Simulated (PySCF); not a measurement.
## Isomerisation enthalpies of C3H3NO

**The experiment to reproduce.**

From CRC Handbook of Chemistry and Physics, for the gas at 298.15 K: enthalpy of formation of `c1cocn1` -15.5 kJ/mol; enthalpy of formation of `c1cnoc1` 78.6 kJ/mol.

The results are set against them at the end.

Differences of these values give the isomerisation enthalpies. Geometries: PBE0-D3(BJ)/def2-SVP; runs in PySCF, gas phase, with a dispersion term only where the level names one. Total electronic energies (Eh):

```csv
SMILES,PBE0-D3(BJ)/def2-SVP
c1cocn1,-245.61994
c1cnoc1,-245.58084
```

Geometry of `c1cocn1` (Å):
```
atom  x, y, z in Å
C1    -0.8622   -0.5381    0.2463
C2    -0.7007    0.7369   -0.1963
O3     0.6257    0.9413   -0.3784
C4     1.2031   -0.2221   -0.0364
N5     0.3762   -1.1368    0.3420
H6    -1.7819   -1.0615    0.5007
H7    -1.3665    1.5656   -0.4179
H8     2.2880   -0.2767   -0.1111
```

Geometry of `c1cnoc1` (Å):
```
atom  x, y, z in Å
C1    -0.0379    0.8175    0.0426
C2     1.0333   -0.1164    0.0768
N3     0.6024   -1.3502    0.0517
O4    -0.7551   -1.2686   -0.0001
C5    -1.1323    0.0093   -0.0053
H6     0.0022    1.9029    0.0518
H7     2.1061    0.0716    0.1193
H8    -2.2040    0.1937   -0.0450
```

Zero-point and thermal terms are left out, so the computed numbers are electronic energies.

**Comparison with experiment**

Relative to `c1cocn1`, the lowest by measurement, in kJ/mol (measured: enthalpies at 298.15 K; computed: electronic energies):

| SMILES | measured | PBE0-D3(BJ)/def2-SVP |
| --- | --- | --- |
| c1cocn1 | 0.0 | 0.0 |
| c1cnoc1 | 94.1 | 102.6 |

Measured values: -15.5 kJ/mol (298.15 K; CRC Handbook of Chemistry and Physics) for the first row; the others come from the same table. Unsigned miss: PBE0-D3(BJ)/def2-SVP 8.5 kJ/mol. Where a level misses, the cause wasn't examined.

Run times: of two timed runs behind this (PBE0-D3(BJ)/def2-SVP geometry optimisation; inputs of 8 atoms), the shorter took 7.1 s of wall time and the longer 15 s, on one thread of Arm Neoverse N1 or Intel Xeon 6975P-C. The hosts were shared, so the times are rough.
